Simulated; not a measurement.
With the unnamed program at the PBEsol level (PAW), CdS in the zinc blende structure (F-43m) relaxes to a = 5.824 Å. S has 4 nearest neighbours from 2.52 Å (tetrahedral); Cd has 4 nearest neighbours from 2.52 Å (tetrahedral). Against the elements it lies at -0.63 eV/atom, with no fitted shifts.

The Kohn–Sham gap is 1.01 eV (direct). The valence maximum lies at Γ and the conduction minimum at Γ. The screened hybrid HSE06 puts the gap at 2.17 eV. Gap from PBEsol with spin–orbit coupling: 1.00 eV. Electrons at the band edge weigh 0.11 mₑ (isotropic).

An equation-of-state fit gives a bulk modulus of 614 kbar. The relaxed-ion elastic constants in GPa are C11 = 74.4, C12 = 55.0, C44 = 26.3. The elastic constants imply a Debye temperature near 220 K. Perturbation theory gives ε∞ = 6.43. Born charges are S -2.17, Cd +2.17 e.

Measured, for comparison: gap (eV) 2.48 [0 K or low temperature; 4 K; as given in arXiv:1206.3780] against 1.01 (1.00 with spin–orbit coupling); HSE06 2.17; a (Å) 5.832 [room temperature; as given in arXiv:1206.3780] against 5.824. The calculation is for a static lattice.

The cell was relaxed with PBEsol under the symmetry of its start. The references are the lowest solids computed at this level, not always the standard phases. Scalar-relativistic: spin–orbit coupling is off unless named, which matters more the heavier the elements.

Potentials: the later of the program's two PAW sets.
